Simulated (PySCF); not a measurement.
## `CC#N`: ΔSCF against reference XPS values

The experiment to reproduce (core binding energies): C 1s of C2 292.45 eV [1]; C 1s of C2 292.60 eV [2]; C 1s of C1 292.88 eV [2]; C 1s of C1 292.98 eV [1]; N 1s of N3 405.55 eV [5]; N 1s of N3 405.58 eV [2]; N 1s of N3 405.64 eV [6]; N 1s of N3 405.64 eV [1]. Sources and the comparison follow the method.

Compound: C₂H₃N.
SMILES with atom numbers: `[CH3:1][C:2]#[N:3]`

Cartesian coordinates in Å at the PBE0-D3(BJ)/def2-SVP level; atoms count from 1:
```xyz
6
C2H3N angstrom
C     -0.473    0.011   -0.059
C      0.970   -0.070    0.083
N      2.120   -0.135    0.196
H     -0.844   -0.830   -0.663
H     -0.956   -0.025    0.928
H     -0.755    0.951   -0.554
```

Method used: PySCF 2.14.0, delta-SCF UKS SCAN, pcX-2 on the ionised atom, pcseg-1 elsewhere, spin-free X2C. Binding energies are ΔSCF values: E(core-ionised, relaxed orbitals) − E(ground state) at a fixed geometry, referred to the vacuum level.

```tsv
atom	environment	level	this calculation (eV)	reference (eV)	difference (eV)	source
C2	nitrile carbon	C 1s	292.66	292.45	+0.21	[1]
C2	nitrile carbon	C 1s	292.66	292.60	+0.06	[2]
C2	nitrile carbon	C 1s	292.66	292.79	-0.13	[3]
C2	nitrile carbon	C 1s	292.66	294.08	-1.42	[4]
C1	sp3 carbon next to a nitrile	C 1s	292.80	292.77	+0.03	[3]
C1	sp3 carbon next to a nitrile	C 1s	292.80	292.88	-0.08	[2]
C1	sp3 carbon next to a nitrile	C 1s	292.80	292.98	-0.18	[1]
C1	sp3 carbon next to a nitrile	C 1s	292.80	293.87	-1.07	[4]
N3	nitrile nitrogen	N 1s	405.35	405.55	-0.20	[5]
N3	nitrile nitrogen	N 1s	405.35	405.58	-0.23	[2]
N3	nitrile nitrogen	N 1s	405.35	405.64	-0.29	[6]
N3	nitrile nitrogen	N 1s	405.35	405.64	-0.29	[1]
N3	nitrile nitrogen	N 1s	405.35	405.65	-0.30	[3]
N3	nitrile nitrogen	N 1s	405.35	407.28	-1.93	[4]
```

[1] measured, gas; Reference energies for non-relativistic core ionization potentials, arXiv:2604.05920
[2] measured, gas; CORE65 (Golze, Keller, Rinke, J. Phys. Chem. Lett. 2020, 11, 1840), as tabulated in Jana, Herbert, J. Chem. Phys. 2023, 158, 094111, SI
[3] computed, CVS-FCI/ACVTZ, gas; Reference energies for non-relativistic core ionization potentials, arXiv:2604.05920 Note: vertical, non-relativistic; basis ACVTZ (aug-cc-pCVXZ family as the paper defines it).
[4] computed, CVS-FCI/ACVDZ, gas; Reference energies for non-relativistic core ionization potentials, arXiv:2604.05920 Note: vertical, non-relativistic; basis ACVDZ (aug-cc-pCVXZ family as the paper defines it).
[5] measured, gas; Jolly, The use of core electron binding energies as bench marks for the comparison of valence shell ionization potentials, LBL-11396 (1980); values from Bakke, Chen, Jolly 1980
[6] measured, gas; Besley, J. Chem. Theory Comput. 2021, 17, 3644 (DFT calculations of core-electron binding energies at the K-edge of heavier elements)

**Question.** How well does this level of theory reproduce the measurements here?

**Answer.** Over the 7 different measured values (3 distinct lines) the mean signed difference is -0.10 eV, the mean unsigned one 0.18 eV and the largest 0.29 eV; the computed references in the table aren't counted. The calculation is vertical and has no vibrational structure, and measured positions depend on the energy calibration.

The 2 C 1s values lie within 0.14 eV of each other; Gaussian lines of 0.5 eV full width would blend them into one maximum.

Geometry: PBE0-D3(BJ)/def2-SVP; no solvent, vibrations or thermal averaging.

Time: 5.0 s; peak memory 0.39 GiB. Hardware: one thread, Arm Neoverse V1 (aarch64), no GPU, shared host.
